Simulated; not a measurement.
**H3O (doublet): the correlation ladder at distance H1–H2 along a hydrogen transfer = 0.745 Å, 6-31G**

How much of the correlation energy of H3O (doublet) does each wave-function method recover here?

Program: an electronic-structure code, Gaussian basis. Level of theory: 6-31G, core rule «outside noble gas», up to 1 orbitals frozen. These are calculated values, not measurements.

The runs, in order: UHF; CCSD(T) on ROHF; CCSD(T) on UHF; BCCD(T) on ROHF; CISD; CCSDT(Q) on ROHF; CCSDT(Q) on UHF; CISDTQ; CCSDTQ on ROHF; CCSDTQ on UHF; CASSCF and MRCISD+Q, 3 electrons in 3 orbitals; CASSCF and NEVPT2, 3 electrons in 3 orbitals; CASSCF and MRCISD+Q, 9 electrons in 7 orbitals; CASSCF and NEVPT2, 9 electrons in 7 orbitals; Full CI.

23 further runs of the same task are left out: 23 set aside as unsound or not needed.

## Step 1: The system

The geometry derives from fragments relaxed apart (PBE0/def2-TZVP) and kept rigid, so it is no stationary point. A hydrogen atom is moved between rigid fragments.

4 atoms, charge 0, spin multiplicity 2.

Atoms are counted from 1 here; the program's logs count them from 0.

Bond lengths: H1–H2 0.745 Å, H2–O3 1.207 Å, O3–H4 0.973 Å. Angles: H1–H2–O3 180.0°, H2–O3–H4 105.0°.

In the tables R marks a restricted open-shell determinant and U an unrestricted one; 'pair' is the active space of 3 electrons in 3 orbitals; 'valence' is the active space of 9 electrons in 7 orbitals; energies count from the table's Hartree-Fock row.

## Step 2: UHF

Input file in.yaml:

```yaml
crystal:
  periodic: [false, false, false]
  atoms:
    - {symbol: H, position_ang: [-1.797966, 0.049803, 0.000000]}
    - {symbol: H, position_ang: [-1.052966, 0.049803, 0.000000]}
    - {symbol: O, position_ang: [0.154034, 0.049803, 0.000000]}
    - {symbol: H, position_ang: [0.405893, -0.890147, 0.000000]}
basis:
  gaussian: {orbitals: 6-31G}
magnetization: {spin_polarized: true, initial_magnetization: 1}
hamiltonian: {xc: hf}
output: {orbitals: {seedname: orbitals}}
```

The run is started by

```sh
$ dft run in.yaml --threads 1 --pin off --events-out ev --progress --plain --max-ram 2393MiB
```

The log of the run:

```text
Functional definition: HF
  name "HF"
  cite "Fock, Z. Phys. 61, 126 (1930) doi:10.1007/BF01340294"
  parent pbe
  exchange = exact_x
  correlation = 0
171 factors; integrals over basis functions are off by at most 1.0e-3 eV
mean field evaluation 1: about -2078.2630 eV, gradient 1.8e1 eV
mean field evaluation 2: about -2078.2659 eV, gradient 1.8e1 eV
mean field evaluation 4: about -2079.9764 eV, gradient 2.3e0 eV
mean field evaluation 8: about -2080.0786 eV, gradient 1.8e-1 eV
mean field evaluation 16: about -2079.5190 eV, gradient 1.5e0 eV
mean field evaluation 32: about -2078.8334 eV, gradient 2.5e0 eV
mean field -2080.07995473 eV, -76.4415284074 hartree, gradient 1.8e-5 eV, S^2 0.776085; 0 other end points of the search recorded, 0 dependent functions left out
reference -2080.07995473 eV, -76.4415284074 hartree; 6, 5 occupied and 9, 10 virtual orbitals, 171 factors
Total energy: -2080.07995473 eV, -76.4415284074 hartree
```

It took 0.06 s on 1 thread of Intel Xeon 6975P-C, shared host.

From the report: ⟨S²⟩ of the determinant 0.776 (pure doublet: 0.75).

## Step 3: CCSD(T) on ROHF

Edit in.yaml of step 2 so:

```diff
@@ -9,4 +9,3 @@
   gaussian: {orbitals: 6-31G}
-magnetization: {spin_polarized: true, initial_magnetization: 1}
-hamiltonian: {xc: hf}
-output: {orbitals: {seedname: orbitals}}
+magnetization: {spin_polarized: false, initial_magnetization: 1}
+correlation: {method: ccsd_t, electrons: outside_noble_gas}
```

The command is unchanged.

The log of the run (excerpt; [...] marks lines left out):

```text
Functional definition: HF
  name "HF"
  cite "Fock, Z. Phys. 61, 126 (1930) doi:10.1007/BF01340294"
  parent pbe
[...]
171 factors; integrals over basis functions are off by at most 1.0e-3 eV
[...]
mean field -2079.84123421 eV, -76.4327555901 hartree, gradient 2.5e-6 eV, S^2 0.750000; 6 other end points of the search recorded, 0 dependent functions left out
[...]
determinant -2079.84123421 eV, -76.4327555901 hartree, with singles and doubles -2083.77935503 eV, -76.5774788608 hartree
determinant -2078.86735296 eV, -76.3969661142 hartree, with singles and doubles -2082.19580113 eV, -76.5192843287 hartree
1 core orbitals not correlated: weight in the atoms' cores, before any rotation towards them, 1.000 or more for the frozen orbitals, at most 0.000 for the correlated occupied ones
reference -2079.84123421 eV, -76.4327555901 hartree; 5, 4 occupied and 9, 10 virtual orbitals, 171 factors
second order -3.36240046 eV of doubles, -0.11688725 eV of singles
cycle   1  -3.93825347 eV  change   -1.3e-4 eV  update   9.9e-4
[...]
cycle   7  -3.93857688 eV  change   -2.3e-6 eV  update   3.1e-6
perturbative correction -0.04059805 eV, -0.0014919507 hartree
Total energy: -2083.82040914 eV, -76.5789875716 hartree
```

Run time: 0.24 s. Hardware: 1 thread of Intel Xeon 6975P-C, shared host.

From the report: correlation -3.9792 eV; T1 0.036; largest double amplitude 0.05.

## Step 4: CCSD(T) on UHF

Edit in.yaml of step 3 so:

```diff
@@ -9,3 +9,3 @@
   gaussian: {orbitals: 6-31G}
-magnetization: {spin_polarized: false, initial_magnetization: 1}
+magnetization: {spin_polarized: true, initial_magnetization: 1}
 correlation: {method: ccsd_t, electrons: outside_noble_gas}
```

Launched as before.

The log of the run (excerpt; [...] marks lines left out):

```text
Functional definition: HF
  name "HF"
  cite "Fock, Z. Phys. 61, 126 (1930) doi:10.1007/BF01340294"
  parent pbe
[...]
171 factors; integrals over basis functions are off by at most 1.0e-3 eV
[...]
mean field -2080.07995473 eV, -76.4415284074 hartree, gradient 8.5e-6 eV, S^2 0.776085; 6 other end points of the search recorded, 0 dependent functions left out
determinant -2080.07995473 eV, -76.4415284074 hartree, with singles and doubles -2083.78477132 eV, -76.5776779059 hartree
determinant -2078.90913367 eV, -76.3985015273 hartree, with singles and doubles -2082.19610665 eV, -76.5192955560 hartree
1 core orbitals not correlated: weight in the atoms' cores, before any rotation towards them, 1.000 or more for the frozen orbitals, at most 0.000 for the correlated occupied ones
reference -2080.07995473 eV, -76.4415284074 hartree; 5, 4 occupied and 9, 10 virtual orbitals, 171 factors
second order -3.26989496 eV of doubles, -0.00000000 eV of singles
cycle   1  -3.70484629 eV  change   -3.0e-5 eV  update   7.9e-4
[...]
cycle   7  -3.70515529 eV  change   -2.8e-6 eV  update   1.4e-6
perturbative correction -0.03561910 eV, -0.0013089779 hartree
Total energy: -2083.82072912 eV, -76.5789993308 hartree
```

Wall time 0.21 s (1 thread of Intel Xeon 6975P-C, shared host).

From the report: ⟨S²⟩ of the determinant 0.776 (pure doublet: 0.75); correlation -3.7408 eV; T1 0.021; largest double amplitude 0.05.

## Step 5: BCCD(T) on ROHF

Edit in.yaml of step 4 so:

```diff
@@ -9,3 +9,3 @@
   gaussian: {orbitals: 6-31G}
-magnetization: {spin_polarized: true, initial_magnetization: 1}
-correlation: {method: ccsd_t, electrons: outside_noble_gas}
+magnetization: {spin_polarized: false, initial_magnetization: 1}
+correlation: {method: bccd_t, electrons: outside_noble_gas}
```

The command is unchanged.

The log of the run (excerpt; [...] marks lines left out):

```text
Functional definition: HF
  name "HF"
  cite "Fock, Z. Phys. 61, 126 (1930) doi:10.1007/BF01340294"
  parent pbe
[...]
171 factors; integrals over basis functions are off by at most 1.0e-3 eV
[...]
mean field -2079.84123421 eV, -76.4327555901 hartree, gradient 2.5e-6 eV, S^2 0.750000; 6 other end points of the search recorded, 0 dependent functions left out
[...]
determinant -2079.84123421 eV, -76.4327555901 hartree, with singles and doubles -2083.77935503 eV, -76.5774788608 hartree
determinant -2078.86735296 eV, -76.3969661142 hartree, with singles and doubles -2082.19580113 eV, -76.5192843287 hartree
1 core orbitals not correlated: weight in the atoms' cores, before any rotation towards them, 1.000 or more for the frozen orbitals, at most 0.000 for the correlated occupied ones
reference -2079.84123421 eV, -76.4327555901 hartree; 5, 4 occupied and 9, 10 virtual orbitals, 171 factors
second order -3.36240046 eV of doubles, -0.11688725 eV of singles
cycle   1  -3.93599944 eV  change    2.1e-3 eV  update   9.8e-3
[...]
cycle  10  -3.93311223 eV  change    2.6e-6 eV  update   2.9e-6
perturbative correction -0.04517080 eV, -0.0016599963 hartree
Total energy: -2083.81951723 eV, -76.5789547947 hartree
```

It took 0.3 s on 1 thread of Intel Xeon 6975P-C, shared host.

From the report: correlation -3.9783 eV; largest double amplitude 0.05.

## Step 6: CISD

Edit in.yaml of step 5 so:

```diff
@@ -10,2 +10,2 @@
 magnetization: {spin_polarized: false, initial_magnetization: 1}
-correlation: {method: bccd_t, electrons: outside_noble_gas}
+correlation: {active_space: {ras: {orbitals: [4, 1, 9], electrons: 9, max_holes: 2, max_particles: 2}, fixed_orbitals: true}}
```

Launched as before.

The log of the run:

```text
Functional definition: HF
  name "HF"
  cite "Fock, Z. Phys. 61, 126 (1930) doi:10.1007/BF01340294"
  parent pbe
  exchange = exact_x
  correlation = 0
171 factors; integrals over basis functions are off by at most 1.0e-3 eV
mean field evaluation 1: about -2078.0284 eV, gradient 2.4e1 eV
mean field evaluation 2: about -2078.0306 eV, gradient 2.4e1 eV
mean field evaluation 4: about -2079.7100 eV, gradient 2.0e0 eV
mean field evaluation 8: about -2079.8409 eV, gradient 1.2e-1 eV
mean field evaluation 16: about -2078.8672 eV, gradient 2.1e-1 eV
mean field evaluation 32: about -2079.8391 eV, gradient 8.1e-1 eV
mean field -2079.84123421 eV, -76.4327555901 hartree, gradient 2.5e-6 eV, S^2 0.750000; 6 other end points of the search recorded, 0 dependent functions left out
reference -2079.84123421 eV, -76.4327555901 hartree; 6, 5 occupied and 9, 10 virtual orbitals, 171 factors
state -2083.58267791 eV, -76.5702511100 hartree
Total energy: -2083.58267791 eV, -76.5702511100 hartree
```

It took 0.21 s on 1 thread of Intel Xeon 6975P-C, shared host.

From the report: 2,036 determinants.

## Step 7: CCSDT(Q) on ROHF

Edit in.yaml of step 6 so:

```diff
@@ -10,2 +10,2 @@
 magnetization: {spin_polarized: false, initial_magnetization: 1}
-correlation: {active_space: {ras: {orbitals: [4, 1, 9], electrons: 9, max_holes: 2, max_particles: 2}, fixed_orbitals: true}}
+correlation: {method: ccsdt_q, electrons: outside_noble_gas}
```

Same command.

The log of the run (excerpt; [...] marks lines left out):

```text
Functional definition: HF
  name "HF"
  cite "Fock, Z. Phys. 61, 126 (1930) doi:10.1007/BF01340294"
  parent pbe
[...]
268 factors; integrals over basis functions are off by at most 3.7e-8 eV
[...]
mean field -2079.84127381 eV, -76.4327570453 hartree, gradient 2.5e-6 eV, S^2 0.750000; 6 other end points of the search recorded, 0 dependent functions left out
[...]
determinant -2079.84127381 eV, -76.4327570453 hartree, with singles and doubles -2083.77943504 eV, -76.5774818013 hartree
determinant -2078.86739492 eV, -76.3969676563 hartree, with singles and doubles -2082.19588995 eV, -76.5192875926 hartree
1 core orbitals not correlated: weight in the atoms' cores, before any rotation towards them, 1.000 or more for the frozen orbitals, at most 0.000 for the correlated occupied ones
reference -2079.84127381 eV, -76.4327570453 hartree; 5, 4 occupied and 9, 10 virtual orbitals, 268 factors
second order -3.36248487 eV of doubles, -0.11688666 eV of singles
cycle   1  -3.67332674 eV  change   -1.9e-1 eV  update   6.4e-2
[...]
cycle  15  -3.98416567 eV  change    8.1e-7 eV  update   4.0e-7
perturbative correction -0.01011592 eV, -0.0003717532 hartree
Total energy: -2083.83555540 eV, -76.5795441864 hartree
```

It took 1.4 s on 1 thread of Intel Xeon 6975P-C, shared host.

From the report: correlation -3.9943 eV; T1 0.036; largest double amplitude 0.06.

## Step 8: CCSDT(Q) on UHF

Edit in.yaml of step 7 so:

```diff
@@ -9,3 +9,3 @@
   gaussian: {orbitals: 6-31G}
-magnetization: {spin_polarized: false, initial_magnetization: 1}
+magnetization: {spin_polarized: true, initial_magnetization: 1}
 correlation: {method: ccsdt_q, electrons: outside_noble_gas}
```

The command is unchanged.

The log of the run (excerpt; [...] marks lines left out):

```text
Functional definition: HF
  name "HF"
  cite "Fock, Z. Phys. 61, 126 (1930) doi:10.1007/BF01340294"
  parent pbe
[...]
268 factors; integrals over basis functions are off by at most 3.7e-8 eV
[...]
mean field -2080.07999244 eV, -76.4415297931 hartree, gradient 8.5e-6 eV, S^2 0.776085; 6 other end points of the search recorded, 0 dependent functions left out
determinant -2080.07999244 eV, -76.4415297931 hartree, with singles and doubles -2083.78485211 eV, -76.5776808751 hartree
determinant -2078.90917545 eV, -76.3985030624 hartree, with singles and doubles -2082.19619520 eV, -76.5192988105 hartree
1 core orbitals not correlated: weight in the atoms' cores, before any rotation towards them, 1.000 or more for the frozen orbitals, at most 0.000 for the correlated occupied ones
reference -2080.07999244 eV, -76.4415297931 hartree; 5, 4 occupied and 9, 10 virtual orbitals, 268 factors
second order -3.26997586 eV of doubles, -0.00000000 eV of singles
cycle   1  -3.47155105 eV  change   -2.0e-1 eV  update   5.5e-2
[...]
cycle  16  -3.74578498 eV  change    4.0e-7 eV  update   2.0e-7
perturbative correction -0.00977811 eV, -0.0003593390 hartree
Total energy: -2083.83555553 eV, -76.5795441913 hartree
```

Run time: 1.3 s. Hardware: 1 thread of Intel Xeon 6975P-C, shared host.

From the report: ⟨S²⟩ of the determinant 0.776 (pure doublet: 0.75); correlation -3.7556 eV; T1 0.021; largest double amplitude 0.05.

## Step 9: CISDTQ

Edit in.yaml of step 8 so:

```diff
@@ -9,3 +9,3 @@
   gaussian: {orbitals: 6-31G}
-magnetization: {spin_polarized: true, initial_magnetization: 1}
-correlation: {method: ccsdt_q, electrons: outside_noble_gas}
+magnetization: {spin_polarized: false, initial_magnetization: 1}
+correlation: {active_space: {ras: {orbitals: [4, 1, 9], electrons: 9, max_holes: 4, max_particles: 4}, fixed_orbitals: true}}
```

Same command.

The log of the run:

```text
Functional definition: HF
  name "HF"
  cite "Fock, Z. Phys. 61, 126 (1930) doi:10.1007/BF01340294"
  parent pbe
  exchange = exact_x
  correlation = 0
171 factors; integrals over basis functions are off by at most 1.0e-3 eV
mean field evaluation 1: about -2078.0284 eV, gradient 2.4e1 eV
mean field evaluation 2: about -2078.0306 eV, gradient 2.4e1 eV
mean field evaluation 4: about -2079.7100 eV, gradient 2.0e0 eV
mean field evaluation 8: about -2079.8409 eV, gradient 1.2e-1 eV
mean field evaluation 16: about -2078.8672 eV, gradient 2.1e-1 eV
mean field evaluation 32: about -2079.8391 eV, gradient 8.1e-1 eV
mean field -2079.84123421 eV, -76.4327555901 hartree, gradient 2.5e-6 eV, S^2 0.750000; 6 other end points of the search recorded, 0 dependent functions left out
reference -2079.84123421 eV, -76.4327555901 hartree; 6, 5 occupied and 9, 10 virtual orbitals, 171 factors
state -2083.82843654 eV, -76.5792825733 hartree
Total energy: -2083.82843654 eV, -76.5792825733 hartree
```

It took 1.1 s on 1 thread of Intel Xeon 6975P-C, shared host.

From the report: 115,202 determinants.

## Step 10: CCSDTQ on ROHF

Edit in.yaml of step 9 so:

```diff
@@ -10,2 +10,2 @@
 magnetization: {spin_polarized: false, initial_magnetization: 1}
-correlation: {active_space: {ras: {orbitals: [4, 1, 9], electrons: 9, max_holes: 4, max_particles: 4}, fixed_orbitals: true}}
+correlation: {method: ccsdtq, electrons: outside_noble_gas}
```

Launched as before.

The log of the run (excerpt; [...] marks lines left out):

```text
Functional definition: HF
  name "HF"
  cite "Fock, Z. Phys. 61, 126 (1930) doi:10.1007/BF01340294"
  parent pbe
[...]
268 factors; integrals over basis functions are off by at most 3.7e-8 eV
[...]
mean field -2079.84127381 eV, -76.4327570453 hartree, gradient 2.5e-6 eV, S^2 0.750000; 6 other end points of the search recorded, 0 dependent functions left out
[...]
determinant -2079.84127381 eV, -76.4327570453 hartree, with singles and doubles -2083.77943504 eV, -76.5774818013 hartree
determinant -2078.86739492 eV, -76.3969676563 hartree, with singles and doubles -2082.19588995 eV, -76.5192875926 hartree
1 core orbitals not correlated: weight in the atoms' cores, before any rotation towards them, 1.000 or more for the frozen orbitals, at most 0.000 for the correlated occupied ones
reference -2079.84127381 eV, -76.4327570453 hartree; 5, 4 occupied and 9, 10 virtual orbitals, 268 factors
second order -3.36248487 eV of doubles, -0.11688666 eV of singles
cycle   1  -3.67332674 eV  change   -1.9e-1 eV  update   6.4e-2
[...]
cycle  15  -3.99398269 eV  change   -7.0e-8 eV  update   8.4e-7
Total energy: -2083.83525649 eV, -76.5795332019 hartree
```

Wall time 12 s (1 thread of Intel Xeon 6975P-C, shared host).

From the report: correlation -3.9940 eV; T1 0.036; largest double amplitude 0.06.

## Step 11: CCSDTQ on UHF

Edit in.yaml of step 10 so:

```diff
@@ -9,3 +9,3 @@
   gaussian: {orbitals: 6-31G}
-magnetization: {spin_polarized: false, initial_magnetization: 1}
+magnetization: {spin_polarized: true, initial_magnetization: 1}
 correlation: {method: ccsdtq, electrons: outside_noble_gas}
```

Same command.

The log of the run (excerpt; [...] marks lines left out):

```text
Functional definition: HF
  name "HF"
  cite "Fock, Z. Phys. 61, 126 (1930) doi:10.1007/BF01340294"
  parent pbe
[...]
268 factors; integrals over basis functions are off by at most 3.7e-8 eV
[...]
mean field -2080.07999244 eV, -76.4415297931 hartree, gradient 8.5e-6 eV, S^2 0.776085; 6 other end points of the search recorded, 0 dependent functions left out
determinant -2080.07999244 eV, -76.4415297931 hartree, with singles and doubles -2083.78485211 eV, -76.5776808751 hartree
determinant -2078.90917545 eV, -76.3985030624 hartree, with singles and doubles -2082.19619520 eV, -76.5192988105 hartree
1 core orbitals not correlated: weight in the atoms' cores, before any rotation towards them, 1.000 or more for the frozen orbitals, at most 0.000 for the correlated occupied ones
reference -2080.07999244 eV, -76.4415297931 hartree; 5, 4 occupied and 9, 10 virtual orbitals, 268 factors
second order -3.26997586 eV of doubles, -0.00000000 eV of singles
cycle   1  -3.47155105 eV  change   -2.0e-1 eV  update   5.5e-2
[...]
cycle  15  -3.75547656 eV  change   -8.8e-7 eV  update   1.0e-6
Total energy: -2083.83546900 eV, -76.5795410112 hartree
```

It took 11 s on 1 thread of Intel Xeon 6975P-C, shared host.

From the report: ⟨S²⟩ of the determinant 0.776 (pure doublet: 0.75); correlation -3.7555 eV; T1 0.021; largest double amplitude 0.05.

## Step 12: CASSCF and MRCISD+Q, 3 electrons in 3 orbitals

Edit in.yaml of step 11 so:

```diff
@@ -9,3 +9,3 @@
   gaussian: {orbitals: 6-31G}
-magnetization: {spin_polarized: true, initial_magnetization: 1}
-correlation: {method: ccsdtq, electrons: outside_noble_gas}
+magnetization: {spin_polarized: false, initial_magnetization: 1}
+correlation: {method: fic_mrcisd_q, electrons: outside_noble_gas, active_space: {window: {electrons: 3, orbitals: 3}}}
```

Same command.

The log of the run (excerpt; [...] marks lines left out):

```text
Functional definition: HF
  name "HF"
  cite "Fock, Z. Phys. 61, 126 (1930) doi:10.1007/BF01340294"
  parent pbe
[...]
171 factors; integrals over basis functions are off by at most 1.0e-3 eV
[...]
mean field -2079.84123421 eV, -76.4327555901 hartree, gradient 2.5e-6 eV, S^2 0.750000; 6 other end points of the search recorded, 0 dependent functions left out
reference -2079.84123421 eV, -76.4327555901 hartree; 6, 5 occupied and 9, 10 virtual orbitals, 171 factors
state -2080.54379602 eV, -76.4585742604 hartree
contracted CI cycle   1: correlation 0.00000000 eV, 0.0000000000 hartree, residual 1.68e1 eV
contracted CI cycle   2: correlation -2.97085732 eV, -0.1091769927 hartree, residual 2.95e0 eV
contracted CI cycle   3: correlation -3.09975894 eV, -0.1139140399 hartree, residual 7.75e-1 eV
contracted CI cycle   4: correlation -3.10854894 eV, -0.1142370667 hartree, residual 1.85e-1 eV
contracted CI cycle   5: correlation -3.10910081 eV, -0.1142573474 hartree, residual 7.19e-2 eV
contracted CI cycle   6: correlation -3.10918707 eV, -0.1142605174 hartree, residual 2.96e-2 eV
contracted CI cycle   7: correlation -3.10920541 eV, -0.1142611914 hartree, residual 1.26e-2 eV
contracted CI cycle   8: correlation -3.10920848 eV, -0.1142613043 hartree, residual 5.32e-3 eV
contracted CI cycle   9: correlation -3.10920897 eV, -0.1142613223 hartree, residual 2.22e-3 eV
contracted CI cycle  10: correlation -3.10920905 eV, -0.1142613251 hartree, residual 7.86e-4 eV
state -2080.54379602 eV, -76.4585742604 hartree; corrected -2083.77694712 eV, -76.5773903718 hartree
Total energy: -2083.77694712 eV, -76.5773903718 hartree
```

Wall time 0.21 s (1 thread of Intel Xeon 6975P-C, shared host).

From the report: 9 determinants; active occupations 1.97, 1.00, 0.03.

## Step 13: CASSCF and NEVPT2, 3 electrons in 3 orbitals

Edit in.yaml of step 12 so:

```diff
@@ -10,2 +10,2 @@
 magnetization: {spin_polarized: false, initial_magnetization: 1}
-correlation: {method: fic_mrcisd_q, electrons: outside_noble_gas, active_space: {window: {electrons: 3, orbitals: 3}}}
+correlation: {method: sc_nevpt2, electrons: outside_noble_gas, active_space: {window: {electrons: 3, orbitals: 3}}}
```

Same command.

The log of the run:

```text
Functional definition: HF
  name "HF"
  cite "Fock, Z. Phys. 61, 126 (1930) doi:10.1007/BF01340294"
  parent pbe
  exchange = exact_x
  correlation = 0
171 factors; integrals over basis functions are off by at most 1.0e-3 eV
mean field evaluation 1: about -2078.0284 eV, gradient 2.4e1 eV
mean field evaluation 2: about -2078.0306 eV, gradient 2.4e1 eV
mean field evaluation 4: about -2079.7100 eV, gradient 2.0e0 eV
mean field evaluation 8: about -2079.8409 eV, gradient 1.2e-1 eV
mean field evaluation 16: about -2078.8672 eV, gradient 2.1e-1 eV
mean field evaluation 32: about -2079.8391 eV, gradient 8.1e-1 eV
mean field -2079.84123421 eV, -76.4327555901 hartree, gradient 2.5e-6 eV, S^2 0.750000; 6 other end points of the search recorded, 0 dependent functions left out
reference -2079.84123421 eV, -76.4327555901 hartree; 6, 5 occupied and 9, 10 virtual orbitals, 171 factors
state -2080.54379602 eV, -76.4585742604 hartree
state -2080.54379602 eV, -76.4585742604 hartree; corrected -2083.52926358 eV, -76.5682881698 hartree
Total energy: -2083.52926358 eV, -76.5682881698 hartree
```

Run time: 0.12 s. Hardware: 1 thread of Intel Xeon 6975P-C, shared host.

From the report: 9 determinants; active occupations 1.97, 1.00, 0.03.

[end of part 1 of 2]
